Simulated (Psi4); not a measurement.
# C2H4O (acetaldehyde) at wB97X-V/def2-SVPD, part 2 of 2

Psi4 1.11. Earlier steps stand in the parts before.

### 3 The doublet cation

The input, c2h4o.py:

```python
import psi4

psi4.set_memory(2200000000)
psi4.set_num_threads(1)
psi4.set_output_file('psi4.out', False)

geom = psi4.geometry("""
1 2
C     -0.499870     0.318980    -0.256180
C      0.667960    -0.423170     0.307880
O      1.559240    -0.892950    -0.343730
H     -1.426940    -0.181110     0.041630
H     -0.436060     0.378160    -1.341720
H     -0.535360     1.324010     0.176110
H      0.671030    -0.523920     1.416030
symmetry c1
""")

options = {'reference': 'uks', 'puream': True, 'e_convergence': 1e-09, 'd_convergence': 1e-08, 'scf_type': 'pk', 'dft_radial_points': 99, 'dft_spherical_points': 590, 'maxiter': 100}
psi4.set_options(options)

e_tot = psi4.energy("wb97x-v/def2-SVPD")
print(f'total energy {e_tot:.8f} hartree = {e_tot * 27.211386:.5f} eV')
for k, v in sorted(psi4.core.scalar_variables().items()):
    print(f'{k:45s} {v:18.10f}')
```

Started as:

```bash
python c2h4o.py
```

psi4.out:

```text
Psi4 1.11 release

   => Loading Basis Set <=

    Name: DEF2-SVPD
    Role: ORBITAL
    Keyword: BASIS

         ---------------------------------------------------------
                                   SCF
                              UKS Reference
                        1 Threads,   2098 MiB Core
         ---------------------------------------------------------

  ==> Geometry <==

    Molecular point group: c1
    Full point group: C1

    Geometry (in Angstrom), charge = 1, multiplicity = 2:

       Center              X                  Y                   Z               Mass
    ------------   -----------------  -----------------  -----------------  -----------------
         C           -1.072622947364     0.648965133628    -0.152078461230    12.000000000000
         C            0.095207052636    -0.093184866372     0.411981538770    12.000000000000
         O            0.986487052636    -0.562964866372    -0.239628461230    15.994914619570
         H           -1.999692947364     0.148875133628     0.145731538770     1.007825032230
         H           -1.008812947364     0.708145133628    -1.237618461230     1.007825032230
         H           -1.108112947364     1.653995133628     0.280211538770     1.007825032230
         H            0.098277052636    -0.193934866372     1.520131538770     1.007825032230

  Running in c1 symmetry.

  Rotational constants: A =      1.91852  B =      0.34191  C =      0.30657 [cm^-1]
  Rotational constants: A =  57515.64193  B =  10250.28530  C =   9190.67569 [MHz]
  Nuclear repulsion =   69.998184062907569

  Charge       = 1
  Multiplicity = 2
  Electrons    = 23
  Nalpha       = 12
  Nbeta        = 11

  ==> Algorithm <==

  SCF Algorithm Type is PK.
  DIIS enabled.
  MOM disabled.
  Fractional occupation disabled.
  Guess Type is SAD.
  Energy threshold   = 1.00e-09
  Density threshold  = 1.00e-08
  Integral threshold = 1.00e-12

  ==> Primary Basis <==

  Basis Set: DEF2-SVPD
    Blend: DEF2-SVPD
    Number of shells: 41
    Number of basis functions: 95
    Number of Cartesian functions: 101
    Spherical Harmonics?: true
    Max angular momentum: 2

  ==> DFT Potential <==

   => LibXC <=

    Version 7.1.2

   => Composite Functional: WB97X-V <=

    wB97X-V Hyb-GGA Exchange-Correlation Functional

    Deriv               =              1
    GGA                 =           TRUE
    Meta                =          FALSE

    Exchange Hybrid     =           TRUE
    MP2 Hybrid          =          FALSE

   => Exchange-Correlation Functionals <=

    1.0000   wB97X-V range-separated functional

   => Exact (HF) Exchange <=

    0.8330            HF,LR [omega = 0.3000]
    0.1670               HF

   => LibXC Density Thresholds  <==

    XC_HYB_GGA_XC_WB97X_V:  1.00E-14

   => VV10 Non-Local Parameters <=

    VV10 B              =     6.0000E+00
    VV10 C              =     1.0000E-02

   => Molecular Quadrature <=

    Radial Scheme          =       TREUTLER
    Pruning Scheme         =           NONE
    Nuclear Scheme         =       TREUTLER

    Blocking Scheme        =         OCTREE
    BS radius alpha        =              1
    Pruning alpha          =              1
    Radial Points          =             99
    Spherical Points       =            590
    Total Points           =         391124
    Total Blocks           =           2820
    Max Points             =            256
    Max Functions          =             95
    Weights Tolerance      =       1.00E-15

  ==> Integral Setup <==

  Using in-core PK algorithm.
   Calculation information:
      Number of atoms:                   7
      Number of AO shells:              41
      Number of primitives:             67
      Number of atomic orbitals:       101
      Number of basis functions:        95

      Integral cutoff                 1.00e-12
      Number of threads:                 1

  Performing in-core PK
  Using 31197240 doubles for integral storage.
  We computed 369801 shell quartets total.
  Whereas there are 371091 unique shell quartets.

  Computing range-separated integrals for PK
  We computed 369801 wK shell quartets total.
  Whereas there are 371091 wK unique shell quartets.

  ==> DiskJK: Disk-Based J/K Matrices <==

    J tasked:                  Yes
    K tasked:                  Yes
    wK tasked:                 Yes
    Omega:               3.000E-01
    Memory [MiB]:              621
    Schwarz Cutoff:          1E-12

  Cached 50.0% of DFT collocation blocks in 0.505 [GiB].

  Minimum eigenvalue in the overlap matrix is 2.9558489722E-04.
  Reciprocal condition number of the overlap matrix is 3.2640708562E-05.
    Using symmetric orthogonalization.

  ==> Pre-Iterations <==

  SCF Guess: Superposition of Atomic Densities via on-the-fly atomic UHF (no occupation information).

   -------------------------
    Irrep   Nso     Nmo
   -------------------------
     A         95      95
   -------------------------
    Total      95      95
   -------------------------

  ==> Iterations <==

                        Total Energy        Delta E     RMS |[F,P]|

   @UKS iter SAD:  -153.04550517869578   -1.53046e+02   0.00000e+00
   @UKS iter   1:  -153.22116071532363   -1.75656e-01   3.86324e-03 ADIIS/DIIS
   @UKS iter   2:  -153.25146050345609   -3.02998e-02   3.59393e-03 ADIIS/DIIS
   @UKS iter   3:  -153.29430521952264   -4.28447e-02   9.03449e-04 ADIIS/DIIS
   @UKS iter   4:  -153.29784434034940   -3.53912e-03   4.00645e-04 ADIIS/DIIS
   @UKS iter   5:  -153.29904525158386   -1.20091e-03   1.01616e-04 ADIIS/DIIS
   @UKS iter   6:  -153.29939766331219   -3.52412e-04   4.82925e-05 DIIS
   @UKS iter   7:  -153.29947579372606   -7.81304e-05   1.36757e-05 DIIS
   @UKS iter   8:  -153.29948004963296   -4.25591e-06   4.98171e-06 DIIS
   @UKS iter   9:  -153.29948061398761   -5.64355e-07   1.52867e-06 DIIS
   @UKS iter  10:  -153.29948067195656   -5.79689e-08   6.27945e-07 DIIS
   @UKS iter  11:  -153.29948068425074   -1.22942e-08   2.55161e-07 DIIS
   @UKS iter  12:  -153.29948068652556   -2.27482e-09   6.99812e-08 DIIS
   @UKS iter  13:  -153.29948068665897   -1.33412e-10   1.76515e-08 DIIS
   @UKS iter  14:  -153.29948068666434   -5.37170e-12   7.00520e-09 DIIS
  Energy and wave function converged.

  ==> Post-Iterations <==

   Electrons on quadrature grid:
      Nalpha   =   11.9999997746 ; deviation = -2.254e-07
      Nbeta    =   10.9999997615 ; deviation = -2.385e-07
      Ntotal   =   22.9999995360 ; deviation = -4.640e-07

   @Spin Contamination Metric:   7.538555955E-03
   @S^2 Expected:                7.500000000E-01
   @S^2 Observed:                7.575385560E-01
   @S   Expected:                5.000000000E-01
   @S   Observed:                5.000000000E-01

    Orbital Energies [Eh]
    ---------------------

    Alpha Occupied:

       1A    -19.652382     2A    -10.708847     3A    -10.563043
       4A     -1.566604     5A     -1.168246     6A     -1.016806
       7A     -0.945897     8A     -0.888762     9A     -0.878142
      10A     -0.769542    11A     -0.767587    12A     -0.742313

    Alpha Virtual:

      13A     -0.244795    14A     -0.099095    15A     -0.067281
      16A     -0.043296    17A     -0.028782    18A     -0.017034
      19A     -0.003327    20A      0.003802    21A      0.027234
      22A      0.043872    23A      0.054451    24A      0.065203
      25A      0.084742    26A      0.121787    27A      0.139347
      28A      0.140729    29A      0.173491    30A      0.199972
      31A      0.212802    32A      0.221215    33A      0.231448
      34A      0.247784    35A      0.251238    36A      0.267813
      37A      0.281853    38A      0.282751    39A      0.301581
      40A      0.312596    41A      0.322956    42A      0.330947
      43A      0.360369    44A      0.373927    45A      0.397186
      46A      0.412174    47A      0.417217    48A      0.454095
      49A      0.502694    50A      0.532507    51A      0.539743
      52A      0.543437    53A      0.662294    54A      0.697096
      55A      0.720900    56A      0.752100    57A      0.827201
      58A      0.837810    59A      0.845806    60A      0.864664
      61A      0.872683    62A      0.951510    63A      1.063466
      64A      1.090941    65A      1.282854    66A      1.320329
      67A      1.344178    68A      1.376416    69A      1.409862
      70A      1.497172    71A      1.534143    72A      1.587427
      73A      1.621755    74A      1.683038    75A      1.712587
      76A      1.739656    77A      1.790235    78A      1.837648
      79A      1.855143    80A      1.915893    81A      2.079882
      82A      2.083308    83A      2.306106    84A      2.343244
      85A      2.397204    86A      2.417418    87A      2.523727
      88A      2.605454    89A      2.672654    90A      2.806290
      91A      2.878889    92A      2.948904    93A      2.975545
      94A      3.209711    95A      3.480191

    Beta Occupied:

       1A    -19.633681     2A    -10.709949     3A    -10.560781
       4A     -1.524324     5A     -1.151935     6A     -0.986390
       7A     -0.905288     8A     -0.861980     9A     -0.841214
      10A     -0.760751    11A     -0.760001

    Beta Virtual:

      12A     -0.384626    13A     -0.239214    14A     -0.096113
      15A     -0.063939    16A     -0.037977    17A     -0.027758
      18A     -0.014981    19A     -0.002421    20A      0.005133
      21A      0.028394    22A      0.049815    23A      0.054616
      24A      0.071425    25A      0.088606    26A      0.123168
      27A      0.139964    28A      0.148211    29A      0.178422
      30A      0.203565    31A      0.217673    32A      0.221768
      33A      0.236874    34A      0.249003    35A      0.255061
      36A      0.271261    37A      0.282868    38A      0.284764
      39A      0.304565    40A      0.314090    41A      0.326937
      42A      0.338900    43A      0.362153    44A      0.374358
      45A      0.403737    46A      0.417677    47A      0.420218
      48A      0.454558    49A      0.509523    50A      0.536717
      51A      0.545452    52A      0.549116    53A      0.661433
      54A      0.701995    55A      0.727170    56A      0.759036
      57A      0.832702    58A      0.838890    59A      0.848371
      60A      0.867627    61A      0.874687    62A      0.957466
      63A      1.065366    64A      1.095472    65A      1.296007
      66A      1.339282    67A      1.350668    68A      1.401923
      69A      1.415462    70A      1.520153    71A      1.534051
      72A      1.590323    73A      1.633549    74A      1.692341
      75A      1.730859    76A      1.748884    77A      1.793180
      78A      1.841707    79A      1.859850    80A      1.925752
      81A      2.083818    82A      2.085281    83A      2.311035
      84A      2.351500    85A      2.402652    86A      2.432000
      87A      2.574232    88A      2.662169    89A      2.684956
      90A      2.828542    91A      2.884160    92A      2.952333
      93A      2.985034    94A      3.243993    95A      3.503602

    Final Occupation by Irrep:
              A
    DOCC [    11 ]
    SOCC [     1 ]
    NA   [    12 ]
    NB   [    11 ]

  @UKS Final Energy:  -153.29948068666434

   => Energetics <=

    Nuclear Repulsion Energy =             69.9981840629075691
    One-Electron Energy =                -338.7449544557808281
    Two-Electron Energy =                 129.6007677569265866
    DFT Exchange-Correlation Energy =     -14.2476602253454132
    Empirical Dispersion Energy =           0.0000000000000000
    VV10 Nonlocal Energy =                  0.0941821746277434
    Total Energy =                       -153.2994806866643387

  UHF NO Occupations:
  HONO-2 :   10  A 1.9984912
  HONO-1 :   11  A 1.9984893
  HONO-0 :   12  A 1.0000000
  LUNO+0 :   13  A 0.0015107
  LUNO+1 :   14  A 0.0015088
  LUNO+2 :   15  A 0.0003573
  LUNO+3 :   16  A 0.0002544

Computation Completed

Properties will be evaluated at   0.000000,   0.000000,   0.000000 [a0]

Properties computed using the SCF density matrix

 Multipole Moments:

 ------------------------------------------------------------------------------------
     Multipole            Electronic (a.u.)      Nuclear  (a.u.)        Total (a.u.)
 ------------------------------------------------------------------------------------

 L = 1.  Multiply by 2.5417464519 to convert [e a0] to [Debye]
 Dipole X            :          3.0682196           -3.7623327           -0.6941132
 Dipole Y            :         -1.8226036            2.1694872            0.3468836
 Dipole Z            :          0.0569038            0.6630046            0.7199084
 Magnitude           :                                                    1.0584845

 ------------------------------------------------------------------------------------

	total time  =         88 seconds =       1.47 minutes
```

The script printed:

```text
total energy -153.29948069 hartree = -4171.49134 eV
CURRENT ENERGY                                   -153.2994806867
CURRENT REFERENCE ENERGY                         -153.2994806867
DD SOLVATION ENERGY                                 0.0000000000
DFT FUNCTIONAL TOTAL ENERGY                      -153.2994806867
DFT TOTAL ENERGY                                 -153.2994806867
DFT VV10 ENERGY                                     0.0941821746
DFT XC ENERGY                                     -14.2476602253
GRID ELECTRONS ALPHA                               11.9999997746
GRID ELECTRONS BETA                                10.9999997615
GRID ELECTRONS TOTAL                               22.9999995360
NUCLEAR REPULSION ENERGY                           69.9981840629
ONE-ELECTRON ENERGY                              -338.7449544558
PCM POLARIZATION ENERGY                             0.0000000000
PE ENERGY                                           0.0000000000
SCF ITERATION ENERGY                             -153.2994806867
SCF ITERATIONS                                     14.0000000000
SCF TOTAL ENERGY                                 -153.2994806867
TWO-ELECTRON ENERGY                               129.6007677569
XC GRID RADIAL POINTS                              99.0000000000
XC GRID SPHERICAL POINTS                          590.0000000000
XC GRID TOTAL POINTS                           391124.0000000000
```

Run time: 89 s. Hardware: 1 thread of Intel Xeon 6975P-C (Granite Rapids), shared host; peak memory 0.98 GiB.

### 4 Results

The summary covers parts 1 to 2.

Level: wB97X-V/def2-SVPD.

```
                                          quantity          value
                       singlet C2H4O: total energy  -153.67626 Eh
                      singlet C2H4O: dipole moment         2.95 D
                        singlet C2H4O: HOMO energy      -10.06 eV
                        singlet C2H4O: LUMO energy        1.66 eV
                      singlet C2H4O: HOMO–LUMO gap       11.72 eV
                      doublet cation: total energy  -153.29948 Eh
doublet cation: HOMO energy (highest over α and β)      -20.20 eV
 doublet cation: LUMO energy (lowest over α and β)      -10.47 eV
                              doublet cation: ⟨S²⟩          0.758
vertical ionisation energy (to the doublet cation)      10.253 eV
```

In words: Removing an electron at fixed nuclei costs 10.25 eV (989 kJ/mol). −ε(HOMO) before ionisation, 10.06 eV, is 0.20 eV below this ionisation energy. At wB97X-V/def2-SVPD: Experiment gives 2.69 D for the dipole moment (NIST CCCBDB), so the computed value is 0.26 D (10 %) too high.
